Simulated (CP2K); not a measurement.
**revPBE-D3(BJ)/TZV2P-MOLOPT-PBE-GTH (core potential) run of C5H6 (cyclopentadiene)**

What is the energy change on altering one bond length of C5H6 (cyclopentadiene) at revPBE-D3(BJ)/TZV2P-MOLOPT-PBE-GTH (core potential)? 

The calculation is run with CP2K 2026.2.

1 further run of the same task is left out (set aside as unsound or not needed).

**Measured values to compare with.**

From NIST CCCBDB, for the gas: dipole moment 0.42 D.

How close the calculation comes is told below.

## (1) The structure to begin with

The species is C5H6 (11 atoms), meant as a singlet with charge 0. SMILES: `C1=CCC=C1`. Geometry: relaxed at PBE0-D4/def2-TZVP.

Bond lengths: C1–C2 1.342 Å, C2–C3 1.493 Å, C3–C4 1.493 Å, C1–C5 1.460 Å, C4–C5 1.342 Å, C1–H6 1.082 Å, C2–H7 1.081 Å, C3–H8 1.098 Å, C3–H9 1.098 Å, C4–H10 1.081 Å, C5–H11 1.082 Å. Some angles: C1–C2–C3 109.1°, C2–C1–C5 109.2°, C2–C3–C4 103.4°, C3–C4–C5 109.1°, C1–C5–C4 109.2°, C1–C2–H7 126.8°, C3–C2–H7 124.1°, C2–C1–H6 126.1°, C5–C1–H6 124.7°, C2–C3–H8 112.0°.

## (2) The energy at revPBE-D3(BJ)/TZV2P-MOLOPT-PBE-GTH (core potential)

molecule.xyz

```xyz
11

C     -1.190900     0.435600    -0.253200
C     -0.728000     0.015400     0.934400
C      0.696000    -0.404800     0.781800
C      0.975900    -0.162000    -0.664000
C     -0.129400     0.325400    -1.248800
H     -2.189500     0.800700    -0.455900
H     -1.275300    -0.023600     1.866100
H      0.845500    -1.456900     1.058000
H      1.366100     0.173100     1.432000
H      1.927600    -0.357200    -1.138600
H     -0.232600     0.597500    -2.291400
```

gas.inp

```
&GLOBAL
   PROJECT gas
   RUN_TYPE ENERGY
   PRINT_LEVEL MEDIUM
&END GLOBAL

&FORCE_EVAL
   METHOD QUICKSTEP
   &DFT
      BASIS_SET_FILE_NAME BASIS_MOLOPT_UZH
      POTENTIAL_FILE_NAME POTENTIAL_UZH
      CHARGE 0
      MULTIPLICITY 1
      &QS
         METHOD GPW
         EPS_DEFAULT 1.0E-10
      &END QS
      # plane-wave cutoff in Ry
      &MGRID
         CUTOFF 400
         REL_CUTOFF 50
         NGRIDS 4
      &END MGRID
      &POISSON
         PERIODIC NONE
         POISSON_SOLVER MULTIPOLE
      &END POISSON
      # SCF settings
      &SCF
         SCF_GUESS ATOMIC
         EPS_SCF 1.0E-06
         MAX_SCF 80
         ADDED_MOS 5
         &DIAGONALIZATION
            ALGORITHM STANDARD
         &END DIAGONALIZATION
         &MIXING
            METHOD PULAY_MIXING
            ALPHA 0.2
            NBUFFER 4
         &END MIXING
      &END SCF
      # functional
      &XC
         &XC_FUNCTIONAL
            &PBE
               PARAMETRIZATION REVPBE
            &END PBE
         &END XC_FUNCTIONAL
         &VDW_POTENTIAL
            POTENTIAL_TYPE PAIR_POTENTIAL
            &PAIR_POTENTIAL
               TYPE DFTD3(BJ)
               PARAMETER_FILE_NAME dftd3.dat
               REFERENCE_FUNCTIONAL revPBE
               R_CUTOFF 15
            &END PAIR_POTENTIAL
         &END VDW_POTENTIAL
      &END XC
      &PRINT
         &MOMENTS
            PERIODIC F
            REFERENCE COM
            MAX_MOMENT 1
         &END MOMENTS
         &MO ON
            ENERGIES T
            OCCUPATION_NUMBERS T
            NDIGITS 6
            &EACH
               QS_SCF 0
            &END EACH
            ADD_LAST NUMERIC
         &END MO
         &HIRSHFELD OFF
         &END HIRSHFELD
      &END PRINT
   &END DFT
   # structure
   &SUBSYS
      # box in angstrom
      &CELL
         ABC [angstrom] 11.1 9.3 11.2
         PERIODIC NONE
      &END CELL
      &TOPOLOGY
         COORD_FILE_NAME molecule.xyz
         COORD_FILE_FORMAT XYZ
         &CENTER_COORDINATES
         &END CENTER_COORDINATES
      &END TOPOLOGY
      &KIND C
         BASIS_SET TZV2P-MOLOPT-PBE-GTH-q4
         POTENTIAL GTH-PBE-q4
      &END KIND
      &KIND H
         BASIS_SET TZV2P-MOLOPT-PBE-GTH-q1
         POTENTIAL GTH-PBE-q1
      &END KIND
   &END SUBSYS
&END FORCE_EVAL
```

Started as:

```
$ OMP_NUM_THREADS=1 cp2k.psmp -i gas.inp -o gas.out
```

The log of the run:

```text
CP2K| version string:                                       CP2K version 2026.2
[...]
 GLOBAL| Method name                                                        CP2K
[...]
 GLOBAL| Run type                                                         ENERGY
[...]
 DFT| Spin restricted Kohn-Sham (RKS) calculation                            RKS
 DFT| Multiplicity                                                             1
[...]
 DFT| Charge                                                                   0
[...]
 FUNCTIONAL| PBE:
[...]
 QS| Method:                                                                 GPW
[...]
 QS| Density cutoff [a.u.]:                                                200.0
[...]
 QS| Relative density cutoff [a.u.]:                                        25.0
[...]
                             - Atoms:                                         11
[...]
                             - Spherical basis functions:                    229
[...]
 Number of electrons:                                                         26
[...]
     1 NoMix/Diag. 0.20E+00    1.6     0.81257028       -31.5453844146 -3.15E+01
[...]
    28 Pulay/Diag. 0.20E+00    2.0     0.00000090       -32.0396492450 -9.67E-07
  *** SCF run converged in    28 steps ***
[...]
  Overlap energy of the core charge distribution:               0.00000369575666
  Self energy of the core charge distribution:                -75.09640236410483
  Core Hamiltonian energy:                                     23.96052414029182
  Hartree energy:                                              30.04228413939843
  Exchange-correlation energy:                                -10.92334332315208
  Dispersion energy:                                           -0.02271553322687
  Total energy:                                               -32.03964924503688
[...]
                     Mulliken Population Analysis
 #  Atom  Element  Kind  Atomic population                           Net charge
       1     C        1          3.973792                              0.026208
       2     C        1          3.912294                              0.087706
       3     C        1          3.864010                              0.135990
       4     C        1          3.910936                              0.089064
       5     C        1          3.974218                              0.025782
       6     H        2          1.060292                             -0.060292
       7     H        2          1.064949                             -0.064949
       8     H        2          1.056487                             -0.056487
       9     H        2          1.057040                             -0.057040
      10     H        2          1.065315                             -0.065315
      11     H        2          1.060667                             -0.060667
 # Total charge                             26.000000                  0.000000
[...]
 ENERGY| Total FORCE_EVAL ( QS ) energy [hartree]            -32.039649245036877
[...]
```

It took 56 s on 1 thread of Arm Neoverse V1, shared host; peak memory 1.2 GiB.

## (3) The distorted shape, same level

molecule.xyz

```xyz
11

C     -1.175422     0.394790    -0.096830
C     -0.712522    -0.025410     1.090770
C      0.711478    -0.445610     0.938170
C      0.991378    -0.202810    -0.507630
C     -0.113922     0.284590    -1.092430
H     -2.174022     0.759890    -0.299530
H     -1.259822    -0.064410     2.022470
H      0.860978    -1.497710     1.214370
H      1.381578     0.132290     1.588370
H      1.943078    -0.398010    -0.982230
H     -0.232600     0.597500    -2.291400
```

qs.inp

```
&global
   project qs
   run_type ENERGY
   print_level MEDIUM
&end
&force_eval
   method QUICKSTEP
   &dft
      basis_set_file_name BASIS_MOLOPT_UZH
      potential_file_name POTENTIAL_UZH
      charge 0
      multiplicity 1
      &qs
         method GPW
         eps_default 1.0E-10
      &end
      &mgrid
         cutoff 400
         rel_cutoff 50
         ngrids 4
      &end
      &poisson
         periodic NONE
         poisson_solver MULTIPOLE
      &end
      &scf
         scf_guess ATOMIC
         eps_scf 1.0E-06
         max_scf 40
         &ot ON
            minimizer DIIS
            preconditioner FULL_ALL
         &end
         &outer_scf
            eps_scf 1.0E-06
            max_scf 10
         &end
      &end
      &xc
         &xc_functional
            &pbe
               parametrization REVPBE
            &end
         &end
         &vdw_potential
            potential_type PAIR_POTENTIAL
            &pair_potential
               type DFTD3(BJ)
               parameter_file_name dftd3.dat
               reference_functional revPBE
               r_cutoff 15
            &end
         &end
      &end
      &print
         &moments
            periodic F
            reference COM
            max_moment 1
         &end
         &mo_cubes
            nlumo 5
            nhomo -1
            write_cube F
         &end
         &hirshfeld OFF
         &end
      &end
   &end
   &subsys
      &cell
         abc [angstrom] 11.1 9.3 11.3
         periodic NONE
      &end
      &topology
         coord_file_name molecule.xyz
         coord_file_format XYZ
         &center_coordinates
         &end
      &end
      &kind C
         basis_set TZV2P-MOLOPT-PBE-GTH-q4
         potential GTH-PBE-q4
      &end
      &kind H
         basis_set TZV2P-MOLOPT-PBE-GTH-q1
         potential GTH-PBE-q1
      &end
   &end
&end
```

Started as:

```
$ OMP_NUM_THREADS=1 cp2k.psmp qs.inp > qs.out
```

The log of the run, cut to the lines that bear on the results:

```text
CP2K| version string:                                       CP2K version 2026.2
[...]
 GLOBAL| Method name                                                        CP2K
[...]
 GLOBAL| Run type                                                         ENERGY
[...]
 DFT| Spin restricted Kohn-Sham (RKS) calculation                            RKS
 DFT| Multiplicity                                                             1
[...]
 DFT| Charge                                                                   0
[...]
 FUNCTIONAL| PBE:
[...]
 QS| Method:                                                                 GPW
[...]
 QS| Density cutoff [a.u.]:                                                200.0
[...]
 QS| Relative density cutoff [a.u.]:                                        25.0
[...]
                             - Atoms:                                         11
[...]
                             - Spherical basis functions:                    229
[...]
 Number of electrons:                                                         26
[...]
     1 OT DIIS     0.15E+00    1.6     0.11826264       -29.0841105112 -2.91E+01
[...]
    25 OT DIIS     0.15E+00    1.7     0.00000074       -32.0280622557 -1.62E-10
  *** SCF run converged in    25 steps ***
[...]
  Overlap energy of the core charge distribution:               0.00000330583999
  Self energy of the core charge distribution:                -75.09640236410483
  Core Hamiltonian energy:                                     23.81621859738985
  Hartree energy:                                              30.14763098691220
  Exchange-correlation energy:                                -10.87289057075296
  Dispersion energy:                                           -0.02262221096495
  Total energy:                                               -32.02806225568071
[...]
                     Mulliken Population Analysis
 #  Atom  Element  Kind  Atomic population                           Net charge
       1     C        1          3.999326                              0.000674
       2     C        1          3.908480                              0.091520
       3     C        1          3.860326                              0.139674
[...]
 HOMO - LUMO gap [eV] :    3.931953
 ENERGY| Total FORCE_EVAL ( QS ) energy [hartree]            -32.028062255680709
[...]
```

Run time: 47 s. Hardware: 1 thread of Arm Neoverse V1, shared host; peak memory 0.9 GiB.

## (4) Outcome

At revPBE-D3(BJ)/TZV2P-MOLOPT-PBE-GTH (core potential):

| quantity | value |
| --- | --- |
| first shape: total energy | -32.03965 Eh |
| first shape: dipole moment | 0.54 D |
| first shape: HOMO energy | -5.24 eV |
| first shape: LUMO energy | -1.31 eV |
| first shape: HOMO–LUMO gap | 3.92 eV |
| first shape: dispersion energy | -59.64 kJ/mol |
| distorted shape: total energy | -32.02806 Eh |
| distorted shape: dipole moment | 0.64 D |
| distorted shape: HOMO energy | -5.26 eV |
| distorted shape: LUMO energy | -1.33 eV |
| distorted shape: HOMO–LUMO gap | 3.93 eV |
| distorted shape: dispersion energy | -59.39 kJ/mol |
| energy change with the C5–H11 bond stretched from 1.082 to 1.245 Å | 0.315 eV |

In words: With the C5–H11 bond stretched from 1.082 to 1.245 Å the energy rises by 0.32 eV (30.4 kJ/mol). The first shape isn't relaxed at this level, so the change isn't measured from a minimum. The measured dipole moment is 0.42 D (NIST CCCBDB); the computed value is 0.12 D (29 %) too high.
